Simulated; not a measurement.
# CHBSi (triplet): one geometry, many settings at a displaced geometry (v2)

Aim: run CHBSi (triplet) at one geometry under a spread of methods and options, and see what each costs and gives.

Program: an electronic-structure code, Gaussian basis. Level of theory: the settings change from run to run. These are calculated values, not measurements.

18 further runs of the same task are left out: 5 that didn't finish, 13 set aside as unsound or not needed.

### Step 1. What is computed

The geometry is a PBE0/def2-TZVP stationary point (not a proven minimum) with its atoms shifted at random (size 0.100 Å).

4 atoms, charge 0, spin multiplicity 3.

Atoms are counted from 1 here; the program's logs count them from 0.

Bond lengths: B1–Si2 2.100 Å, B1–C3 1.393 Å, Si2–C3 1.726 Å, Si2–H4 1.463 Å. Angles: Si2–B1–C3 54.8°, B1–Si2–C3 41.2°, B1–Si2–H4 159.6°, C3–Si2–H4 120.8°, B1–C3–Si2 83.9°.

### Step 2. CCSD on ROHF/def2-SVP

The input, in.yaml:

```yaml
crystal:
  periodic: [false, false, false]
  atoms:
    - {symbol: B, position_ang: [0.109713, -0.539545, 1.304154]}
    - {symbol: Si, position_ang: [-0.055161, -0.126513, -0.748606]}
    - {symbol: C, position_ang: [0.021459, 0.733390, 0.746426]}
    - {symbol: H, position_ang: [0.104567, 0.573135, -2.023270]}
basis:
  gaussian: {orbitals: def2-SVP}
magnetization: {spin_polarized: false, initial_magnetization: 2}
correlation: {method: ccsd, electrons: outside_noble_gas, diis_vectors: 2}
accuracy: high
```

Command:

```console
$ dft run in.yaml --threads 1 --pin off --events-out ev --progress --plain --max-ram 2393MiB
```

Standard output, cut to the lines that bear on the results:

```text
Functional definition: HF
  name "HF"
  cite "Fock, Z. Phys. 61, 126 (1930) doi:10.1007/BF01340294"
  parent pbe
[...]
1077 factors; integrals over basis functions are off by at most 3.9e-9 eV
[...]
mean field -9570.20319949 eV, -351.6984806645 hartree, gradient 1.8e-8 eV, S^2 2.000000; 4 other end points of the search recorded, 0 dependent functions left out
determinant -9570.20319949 eV, -351.6984806645 hartree, with singles and doubles -9578.23931878 eV, -351.9938026013 hartree
determinant -9568.09535931 eV, -351.6210189667 hartree, with singles and doubles -9575.80749308 eV, -351.9044346552 hartree
determinant -9567.80967095 eV, -351.6105201130 hartree, with singles and doubles -9576.11044654 eV, -351.9155679897 hartree
7 core orbitals not correlated: weight in the atoms' cores, before any rotation towards them, 1.000 or more for the frozen orbitals, at most 0.000 for the correlated occupied ones
reference -9570.20319949 eV, -351.6984806645 hartree; 7, 5 occupied and 37, 39 virtual orbitals, 1077 factors
second order -7.36241819 eV of doubles, -0.13590837 eV of singles
cycle   1  -8.03612485 eV  change   -5.6e-6 eV  update   2.5e-3
[...]
cycle  33  -8.03749326 eV  change   1.0e-10 eV  update  7.5e-10
Total energy: -9578.24069275 eV, -351.9938530937 hartree
```

Wall time 14 s (1 thread of Arm Neoverse N1, shared host).

From the report: correlation -8.0375 eV; T1 0.034; largest double amplitude 0.06.

### Step 3. CCSD on UHF/cc-pVDZ

Changes to in.yaml since step 2:

```diff
@@ -8,5 +8,5 @@
 basis:
-  gaussian: {orbitals: def2-SVP}
-magnetization: {spin_polarized: false, initial_magnetization: 2}
-correlation: {method: ccsd, electrons: outside_noble_gas, diis_vectors: 2}
-accuracy: high
+  gaussian: {orbitals: cc-pVDZ}
+magnetization: {spin_polarized: true, initial_magnetization: 2}
+correlation: {method: ccsd, electrons: all}
+output: {forces: true}
```

The command is unchanged.

Standard output, cut to the lines that bear on the results:

```text
Functional definition: HF
  name "HF"
  cite "Fock, Z. Phys. 61, 126 (1930) doi:10.1007/BF01340294"
  parent pbe
[...]
493 factors; integrals over basis functions are off by at most 1.1e-3 eV
[...]
mean field -9574.62305797 eV, -351.8609074677 hartree, gradient 2.3e-6 eV, S^2 2.102449; 0 other end points of the search recorded, 0 dependent functions left out
reference -9574.62305797 eV, -351.8609074677 hartree; 14, 12 occupied and 37, 39 virtual orbitals, 493 factors
second order -7.09665144 eV of doubles, -0.00000000 eV of singles
cycle   1  -7.43781472 eV  change   -3.4e-1 eV  update   1.0e-1
[...]
cycle  18  -7.93411470 eV  change    3.4e-7 eV  update   6.9e-7
[...]
Total energy: -9582.55717267 eV, -352.1524808051 hartree
Atom 0 at     0.109713    -0.539545     1.304154 Å, force     0.124745    -1.741051     1.190120 eV/Å
Atom 1 at    -0.055161    -0.126513    -0.748606 Å, force    -0.165115    -1.071988    -0.725372 eV/Å
Atom 2 at     0.021459     0.733390     0.746426 Å, force    -0.038290     2.306423     0.281866 eV/Å
Atom 3 at     0.104567     0.573135    -2.023270 Å, force     0.078660     0.506616    -0.746614 eV/Å
Dipole moment:    -0.005121    -0.148748    -0.317881 e Å
```

Run time: 28 s. Hardware: 1 thread of Arm Neoverse N1, shared host; peak memory 0.25 GiB.

From the report: ⟨S²⟩ of the determinant 2.102 (pure triplet: 2.00); correlation -7.9341 eV; T1 0.025; largest double amplitude 0.06.

### Step 4. BCCD(T) on UHF/cc-pVDZ

Changes to in.yaml since step 3:

```diff
@@ -10,3 +10,3 @@
 magnetization: {spin_polarized: true, initial_magnetization: 2}
-correlation: {method: ccsd, electrons: all}
-output: {forces: true}
+correlation: {method: bccd_t, electrons: valence}
+scf: {lower_state_search: off}
```

Launched as before.

Standard output, cut to the lines that bear on the results:

```text
Functional definition: HF
  name "HF"
  cite "Fock, Z. Phys. 61, 126 (1930) doi:10.1007/BF01340294"
  parent pbe
[...]
493 factors; integrals over basis functions are off by at most 1.1e-3 eV
[...]
mean field -9574.62305797 eV, -351.8609074677 hartree, gradient 2.3e-6 eV, S^2 2.102449; 0 other end points of the search recorded, 0 dependent functions left out
7 core orbitals not correlated: weight in the atoms' cores, before any rotation towards them, 1.000 or more for the frozen orbitals, at most 0.000 for the correlated occupied ones
reference -9574.62305797 eV, -351.8609074677 hartree; 7, 5 occupied and 37, 39 virtual orbitals, 493 factors
second order -6.80631742 eV of doubles, -0.00000000 eV of singles
cycle   1  -7.21946583 eV  change   -4.1e-1 eV  update   1.0e-1
[...]
cycle  16  -7.62581642 eV  change    2.2e-6 eV  update   8.9e-6
perturbative correction -0.49991166 eV, -0.0183714147 hartree
Total energy: -9582.74878605 eV, -352.1595224669 hartree
Checks for a lower state left out: stability, starts, cluster_reference, orbital_swaps, neighbouring_geometries, increment
```

It took 3.5 s on 1 thread of Arm Neoverse N1, shared host.

From the report: ⟨S²⟩ of the determinant 2.102 (pure triplet: 2.00); correlation -8.1257 eV; largest double amplitude 0.06.

### Step 5. CCSDT on UHF/STO-3G

Changes to in.yaml since step 4:

```diff
@@ -8,5 +8,6 @@
 basis:
-  gaussian: {orbitals: cc-pVDZ}
+  gaussian: {orbitals: STO-3G}
 magnetization: {spin_polarized: true, initial_magnetization: 2}
-correlation: {method: bccd_t, electrons: valence}
-scf: {lower_state_search: off}
+correlation: {method: ccsdt, electrons: valence}
+accuracy: high
+scf: {omitted_lower_state_checks: [cluster_reference]}
```

The command is unchanged.

Standard output, cut to the lines that bear on the results:

```text
Functional definition: HF
  name "HF"
  cite "Fock, Z. Phys. 61, 126 (1930) doi:10.1007/BF01340294"
  parent pbe
[...]
367 factors; integrals over basis functions are off by at most 2.4e-8 eV
[...]
mean field -9460.77830683 eV, -347.6771900303 hartree, gradient 8.3e-8 eV, S^2 2.067874; 0 other end points of the search recorded, 0 dependent functions left out
7 core orbitals not correlated: weight in the atoms' cores, before any rotation towards them, 0.999 or more for the frozen orbitals, at most 0.000 for the correlated occupied ones
reference -9460.77830683 eV, -347.6771900303 hartree; 7, 5 occupied and 6, 8 virtual orbitals, 367 factors
second order -3.63699419 eV of doubles, -0.00000000 eV of singles
cycle   1  -3.94501922 eV  change   -3.1e-1 eV  update   1.1e-1
[...]
cycle  36  -4.74575696 eV  change   4.6e-10 eV  update   1.2e-9
Total energy: -9465.52406379 eV, -347.8515933818 hartree
Checks for a lower state left out: cluster_reference
```

Run time: 1.9 s. Hardware: 1 thread of Arm Neoverse N1, shared host.

From the report: ⟨S²⟩ of the determinant 2.068 (pure triplet: 2.00); correlation -4.7458 eV; T1 0.036; largest double amplitude 0.10.

### Step 6. CCSDT(Q)/B on ROHF/6-31G

The input, in.yaml:

```yaml
crystal:
  periodic: [false, false, false]
  atoms:
    - {symbol: B, position_ang: [0.109713, -0.539545, 1.304154]}
    - {symbol: Si, position_ang: [-0.055161, -0.126513, -0.748606]}
    - {symbol: C, position_ang: [0.021459, 0.733390, 0.746426]}
    - {symbol: H, position_ang: [0.104567, 0.573135, -2.023270]}
basis:
  gaussian: {orbitals: 6-31G}
magnetization: {spin_polarized: false, initial_magnetization: 2}
correlation: {method: ccsdt_q_b, electrons: outside_noble_gas}
output: {forces: true}
```

Same command.

Standard output, cut to the lines that bear on the results:

```text
Functional definition: HF
  name "HF"
  cite "Fock, Z. Phys. 61, 126 (1930) doi:10.1007/BF01340294"
  parent pbe
[...]
742 factors; integrals over basis functions are off by at most 1.6e-7 eV
[...]
mean field -9571.65818000 eV, -351.7519502122 hartree, gradient 9.4e-7 eV, S^2 2.000000; 3 other end points of the search recorded, 0 dependent functions left out
[...]
determinant -9571.65818000 eV, -351.7519502122 hartree, with singles and doubles -9577.23426981 eV, -351.9568677331 hartree
determinant -9569.36173922 eV, -351.6675575701 hartree, with singles and doubles -9575.30449653 eV, -351.8859498728 hartree
determinant -9569.17170728 eV, -351.6605740249 hartree, with singles and doubles -9574.44981466 eV, -351.8545408936 hartree
7 core orbitals not correlated: weight in the atoms' cores, before any rotation towards them, 1.000 or more for the frozen orbitals, at most 0.000 for the correlated occupied ones
reference -9571.65818000 eV, -351.7519502122 hartree; 7, 5 occupied and 19, 21 virtual orbitals, 742 factors
second order -4.81419934 eV of doubles, -0.14469016 eV of singles
cycle   1  -5.09081052 eV  change   -1.3e-1 eV  update   1.2e-1
[...]
cycle  24  -5.94237239 eV  change    7.5e-7 eV  update   4.3e-7
perturbative correction -0.02623896 eV, -0.0009642642 hartree
[...]
Total energy: -9577.62679136 eV, -351.9712926337 hartree
Atom 0 at     0.109713    -0.539545     1.304154 Å, force     0.211563    -2.514440     1.980334 eV/Å
Atom 1 at    -0.055161    -0.126513    -0.748606 Å, force    -0.311685    -1.882137    -2.158287 eV/Å
Atom 2 at     0.021459     0.733390     0.746426 Å, force    -0.020854     3.710409     1.275717 eV/Å
Atom 3 at     0.104567     0.573135    -2.023270 Å, force     0.120976     0.686168    -1.097764 eV/Å
Dipole moment:     0.004655    -0.099233    -0.273253 e Å
```

Wall time 2.3 min (1 thread of Arm Neoverse N1, shared host); peak memory 0.86 GiB.

From the report: correlation -5.9686 eV; T1 0.050; largest double amplitude 0.08.

### Step 7. The runs in one table

Where basis and cores are those of an earlier UCCSDT(Q)/cc-pVDZ run (-9582.8305 eV), and the state is the same kind, the miss against it is given.

| level | correlated | functions | energy (eV) | from UCCSDT(Q) (meV) | time |
| --- | --- | --- | --- | --- | --- |
| CCSD on ROHF/def2-SVP | outside noble gas | 51 | -9578.2407 |  | 14 s |
| CCSD on UHF/cc-pVDZ | all | 51 | -9582.5572 |  | 28 s |
| BCCD(T) on UHF/cc-pVDZ | valence | 51 | -9582.7488 | 81.7 | 3.5 s |
| CCSDT on UHF/STO-3G | valence | 20 | -9465.5241 |  | 1.9 s |
| CCSDT(Q)/B on ROHF/6-31G | outside noble gas | 33 | -9577.6268 |  | 2.3 min |

### Step 8. Summary of results

| quantity | value |
| --- | --- |
| runs | 5 |
| quickest | CCSDT on UHF/STO-3G, 1.9 s |
| slowest | CCSDT(Q)/B on ROHF/6-31G, 2.3 min |

Total energies in different bases, with other cores or another treatment of relativity can't be set against each other. CCSDT(Q)/B on ROHF/6-31G took 72 times as long as CCSDT on UHF/STO-3G; the jobs differ in more than the method.
